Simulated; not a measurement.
With PBE in a plane-wave PAW code, Cr in the bcc (W type) structure (Im-3m) relaxes to a = 2.866 Å.

Electronic character: metallic (no gap). The magnetic state found is antiferromagnetic.

Measured, for comparison: a (Å) 2.877 [static lattice; 0 K; as given in H. Levämäki, M. P. J. Punkkinen, K. Kokko et al., Physical Review B (2014), arXiv:1402.3671] against 2.866. The calculation is for a static lattice.

The PBE relaxation kept the symmetry of its start, as lowered by the spin order. The final state is antiferromagnetic, chosen from 3 collinear starts compared on coarse meshes (ties went to the first, and starts can fall back to one state), not a proven ground state. Textbook magnetic order: a spin-density-wave antiferromagnet.

Potentials: the earlier of the program's two PAW sets.
